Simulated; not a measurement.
Q: YN (rock salt, Fm-3m) is relaxed with the unnamed program at the HSE06 level (PAW). What lattice parameters of the conventional cell result?

A: a = 4.882 Å.

Q: Is it a metal or does it have a gap at this level?

A: A gap of 1.08 eV, indirect.

Measured, for comparison: a (Å) 4.877 [temperature not stated; as given in G. Soto, M.G. Moreno-Armenta, A. Reyes-Serrato, Computational Materials Science (2007), arXiv:cond-mat/0703568] against 4.882. The calculation is for a static lattice.

The HSE06 relaxation kept the symmetry of its start. No spin polarisation was allowed. The hybrid was solved on a coarse mesh, the path and, where they were found, the r²SCAN edge points; its band edges are the extreme levels among these. Spin–orbit coupling is left out wherever it is not named.

Potentials: the later of the program's two PAW sets.
